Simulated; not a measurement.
GeO$_{2}$ (rutile): measured values beside static-lattice DFT from the program (plane waves, PAW), each functional on its own relaxed cell.

Basis and source of the measured values:
- a: temperature not stated; as given in Shoichiro Saito, Tomoya Ono, Japanese Journal of Applied Physics (2011), arXiv:1008.4998
- c: room temperature; as given in Zenji Hiroi, Progress in Solid State Chemistry (2015), arXiv:1503.02262
- gap: direct (forbidden), UV absorption; temperature not stated; as given in Kelsey A. Mengle, Sieun Chae, Emmanouil Kioupakis, Journal of Applied Physics (2019), arXiv:1905.10301
- C11, C12, C13, C33, C44: temperature not stated; as given in Cem Sevik, Ceyhun Bulutay, Journal of Materials Science (2007), arXiv:cond-mat/0610176

```tsv
quantity	measured	PBE	PBEsol	r²SCAN
a (Å)	4.397	4.488	4.428	4.412
c (Å)	2.862	2.905	2.884	2.871
gap (eV)	4.68	1.22	1.56	2.49
C11 (GPa)	337	–	291	327
C12 (GPa)	188	–	172	185
C13 (GPa)	187	–	167	180
C33 (GPa)	599	–	536	586
C44 (GPa)	162	–	141	157
gap with spin–orbit coupling (eV)	4.68	1.22	1.56	2.50
```

Where the basis is not the static lattice, differences also hold thermal and zero-point effects, which the calculations leave out.

All cells were relaxed under the symmetry of their starts (and spin orders); stability against distortions was not tested throughout. Spin–orbit coupling is left out wherever it is not named.

Potentials: the earlier of the program's two PAW sets. The files were generated under PBE; for other functionals the program regenerates the frozen cores, and for LDA and PBEsol the local potential too.

The program is a plane-wave DFT code.
